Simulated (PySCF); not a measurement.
# MgO (magnesium oxide) at B3LYP/STO-3G

What is the vertical ionisation energy of MgO (magnesium oxide) at B3LYP/STO-3G? 

The calculation is run with PySCF 2.14.0.

7 further runs of the same task are left out: 7 set aside as unsound or not needed.

## 1. The system as given

MgO: 2 atoms, total charge 0, spin state singlet. SMILES: `[O]=[Mg]`. Geometry: a GFN2-xTB relaxation, a rough one for these elements and not checked as a minimum.

Bond lengths: O1–Mg2 1.642 Å.

## 2. A single-point energy at B3LYP/STO-3G

geometry.xyz reads:

```xyz
2
MgO
O      0.000000     0.000000     0.000000
Mg     0.000000     0.000000     1.641970
```

job.py reads:

```python
# magnesium oxide
from pyscf import gto, dft

mol = gto.M(
    atom='geometry.xyz',
    max_memory=1860,
    basis='sto-3g',
    spin=0,
    verbose=4,
)

mf = dft.RKS(mol, xc='b3lyp')
mf.grids.level = 5
mf.conv_tol = 1e-10
mf.kernel()
if not mf.converged:
    mf = mf.newton().run(mf.mo_coeff, mf.mo_occ)

e_final = mf.e_tot
print('E = %.10f Eh' % e_final)
```

Started as:

```
$ OMP_NUM_THREADS=1 python job.py
```

The program printed:

```text
PySCF version 2.14.0

[INPUT] num. atoms = 2
[INPUT] num. electrons = 20
[INPUT] charge = 0
[INPUT] spin (= nelec alpha-beta = 2S) = 0
[INPUT] symmetry False subgroup None
[INPUT] Mole.unit = angstrom
[INPUT] Symbol           X                Y                Z      unit          X                Y                Z       unit  Magmom
[INPUT]  1 O      0.000000000000   0.000000000000   0.000000000000 AA    0.000000000000   0.000000000000   0.000000000000 Bohr   0.0
[INPUT]  2 Mg     0.000000000000   0.000000000000   1.641970000000 AA    0.000000000000   0.000000000000   3.102873604752 Bohr   0.0

nuclear repulsion = 30.9390623752687
number of shells = 8
number of NR pGTOs = 42
number of NR cGTOs = 14
basis = sto-3g
ecp = {}

******** <class 'pyscf.dft.rks.RKS'> ********
method = RKS
initial guess = minao
damping factor = 0
level_shift factor = 0
DIIS = <class 'pyscf.scf.diis.CDIIS'>
diis_start_cycle = 1
diis_space = 8
diis_damp = 0
SCF conv_tol = 1e-10
SCF conv_tol_grad = None
SCF max_cycles = 50
direct_scf = True
direct_scf_tol = 1e-13
XC library pyscf.dft.libxc version 7.0.0
    S. Lehtola, C. Steigemann, M. J.T. Oliveira, and M. A.L. Marques.,  SoftwareX 7, 1–5 (2018)
XC functionals = b3lyp
    P. J. Stephens, F. J. Devlin, C. F. Chabalowski, and M. J. Frisch.,  J. Phys. Chem. 98, 11623 (1994)
radial grids:
    Treutler-Ahlrichs [JCP 102, 346 (1995); DOI:10.1063/1.469408] (M4) radial grids

becke partition: Becke, JCP 88, 2547 (1988); DOI:10.1063/1.454033
pruning grids: <function nwchem_prune>
grids dens level: 5
symmetrized grids: False
atomic radii adjust function: <function treutler_atomic_radii_adjust>
small_rho_cutoff = 0
Set gradient conv threshold to 1e-05
Initial guess from minao.
tot grids = 84624
init E= -271.48028556203
  HOMO = -0.420671453796595  LUMO = -0.0584040509313254  gap/eV = 9.85780
cycle= 1 E= -271.058411534595  delta_E= 0.422  |g|= 0.837  |ddm|= 2.43
  HOMO = 0.193951753769297  LUMO = 0.43096793381732  gap/eV = 6.44954
cycle= 2 E= -263.237958653553  delta_E= 7.82  |g|= 3.52  |ddm|= 5.83
  HOMO = 0.129612653717865  LUMO = 0.16016064954312  gap/eV = 0.83125
cycle= 3 E= -271.250239949074  delta_E= -8.01  |g|= 1.06  |ddm|= 4.36
  HOMO = 0.122585138205403  LUMO = 0.165749256802759  gap/eV = 1.17456
cycle= 4 E= -271.007507991812  delta_E= 0.243  |g|= 1.39  |ddm|= 0.402
  HOMO = 0.0571781975519468  LUMO = 0.134050930790377  gap/eV = 2.09181
cycle= 5 E= -271.555857281514  delta_E= -0.548  |g|= 0.293  |ddm|= 1.23
  HOMO = 0.00323670004948608  LUMO = 0.122383841250178  gap/eV = 3.24216
cycle= 6 E= -271.579956427073  delta_E= -0.0241  |g|= 0.116  |ddm|= 0.56
  HOMO = 0.0183442334765176  LUMO = 0.125467234936114  gap/eV = 2.91497
cycle= 7 E= -271.585297436825  delta_E= -0.00534  |g|= 0.00127  |ddm|= 0.175
  HOMO = 0.0183986683763163  LUMO = 0.125391171421655  gap/eV = 2.91141
cycle= 8 E= -271.585297936542  delta_E= -5e-07  |g|= 0.000128  |ddm|= 0.00205
  HOMO = 0.0184035564570302  LUMO = 0.125400461071541  gap/eV = 2.91153
cycle= 9 E= -271.585297947313  delta_E= -1.08e-08  |g|= 3.99e-05  |ddm|= 0.000356
  HOMO = 0.0183945427595844  LUMO = 0.125399906247151  gap/eV = 2.91176
cycle= 10 E= -271.585297948091  delta_E= -7.78e-10  |g|= 7.44e-06  |ddm|= 8.76e-05
  HOMO = 0.018395244331831  LUMO = 0.125399991080568  gap/eV = 2.91175
cycle= 11 E= -271.585297948112  delta_E= -2.02e-11  |g|= 1.52e-06  |ddm|= 1.44e-05
  HOMO = 0.0183943959926963  LUMO = 0.125399851852691  gap/eV = 2.91177
Extra cycle  E= -271.585297948097  delta_E= 1.46e-11  |g|= 6.43e-06  |ddm|= 1.16e-05
converged SCF energy = -271.585297948097
E = -271.5852979481 Eh
```

It took 2.2 s on 1 thread of Intel Xeon Platinum 8259CL at 2.50GHz (Skylake/Cascade Lake), shared host; peak memory 0.16 GiB.

## 3. The doublet cation

input.py reads:

```python
from pyscf import gto, dft

mol = gto.M(
    atom='''
O      0.000000     0.000000     0.000000
Mg     0.000000     0.000000     1.641970
''',
    verbose=3,
    charge=1,
    max_memory=1860,
    spin=1,
    basis='sto-3g',
)

mf = dft.UKS(mol)
mf.xc = 'b3lyp'
mf.grids.level = 5
mf.conv_tol = 1e-10
mf.kernel()
if not mf.converged:
    mf = mf.newton().run(mf.mo_coeff, mf.mo_occ)

e_tot = mf.e_tot
print('E(%s) = %.9f' % ('B3LYP', e_tot))
```

Started as:

```
$ OMP_NUM_THREADS=1 python input.py
```

The program printed:

```text
converged SCF energy = -271.482965695385  <S^2> = 0.77025085  2S+1 = 2.0201493
E(B3LYP) = -271.482965695
```

It took 3.6 s on 1 thread of Intel Xeon Platinum 8259CL at 2.50GHz (Skylake/Cascade Lake), shared host; peak memory 0.17 GiB.

## 4. Summary of results

At B3LYP/STO-3G:

| quantity | value |
| --- | --- |
| singlet MgO: total energy | -271.58530 Eh |
| singlet MgO: dipole moment | 4.73 D |
| singlet MgO: HOMO energy | 0.50 eV |
| singlet MgO: LUMO energy | 3.41 eV |
| singlet MgO: HOMO–LUMO gap | 2.91 eV |
| doublet cation: total energy | -271.48297 Eh |
| doublet cation: HOMO energy (highest over α and β) | -10.14 eV |
| doublet cation: LUMO energy (lowest over α and β) | -6.20 eV |
| doublet cation: ⟨S²⟩ | 0.770 |
| vertical ionisation energy (to the doublet cation), in doubt | 2.785 eV |

Removing an electron at fixed nuclei costs 2.78 eV (64 kcal/mol). −ε(HOMO) before ionisation, -0.50 eV, is 3.29 eV below this ionisation energy. This value lies far from the orbital energy or is too small for a neutral ground state: the hole may sit in another orbital, or the first species is not in its lowest state. In a minimal basis such a difference can be off by several eV, whatever the method.
